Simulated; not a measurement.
Chalcopyrite ZnGeP2 was calculated with RPBE (PAW).

Settings: plane-wave cutoff 520 eV, 10×10×10 k mesh, Fermi–Dirac smearing 0.01 eV, scalar-relativistic PAW data made under PBE.

The cell is scaled about its equilibrium volume:

Shape and atoms are relaxed at each volume.

```tsv
V (Å³/atom)	P (GPa)	direct gap at Γ (eV)
20.247	3.06	1.370
20.668	1.45	1.229
21.090	0.01	1.093
21.512	-1.27	0.964
21.934	-2.42	0.838
```

A straight line through the gaps at Γ against ln V gives a volume deformation potential dE_g(Γ)/d ln V of -6.6 eV: the gap at Γ widens under compression.

Measured, for comparison: band gap 2.05 eV (temperature not stated, not corrected to a static lattice, pseudodirect, our sources range from 1.80 to 2.20; as tabulated in Rashkeev et al. (1999), arXiv:cond-mat/9809378).

Spin–orbit coupling is not included.
